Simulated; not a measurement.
HgBr in space group I4/mmm (No. 139; Hg on 4e, Br on 4e), plane-wave PAW r²SCAN+D4, all energies at zero smearing, with the estimated change up to a 700 eV cutoff added, with one set of potentials and settings (totals compare only within such a set). Cell of 4 atoms (2 Hg, 2 Br): -33243.854 eV.

```csv
element,reference phase,E (eV/atom)
Hg,"I4/mmm, 1 atoms in the cell",-13827.9700
Br,"Cmce, 4 atoms in the cell",-2792.9529
```

Formation energy per atom, worked out: (-33243.854 − 2×(-13827.9700) − 2×(-2792.9529))/4 = -0.502 eV/atom (-48 kJ per mol of atoms), at 0 K, without zero-point energy or fitted corrections.

Measured, for comparison: ΔH_f (eV/atom) -0.53 [room temperature; 298 K; as given in Amanda Wang, Ryan Kingsbury, Matthew McDermott et al., Scientific Reports (2021), doi:10.1038/s41598-021-94550-5] against -0.50. The calculation is for a static lattice.

The first step of the workflow began from a Materials Project structure, measured or hypothetical; the Crystallography Open Database files this formula in space group No. 139, but the cells were not matched. Whether it is the stable phase at ambient conditions was not checked. The r²SCAN+D4 relaxation kept the symmetry of its start; whether a distortion lowers the energy is not shown. The references are the lowest solids computed at this level, not always the standard phases. Scalar-relativistic: spin–orbit coupling is off unless named, which matters more the heavier the elements.

Potentials: the later of the program's two PAW sets.
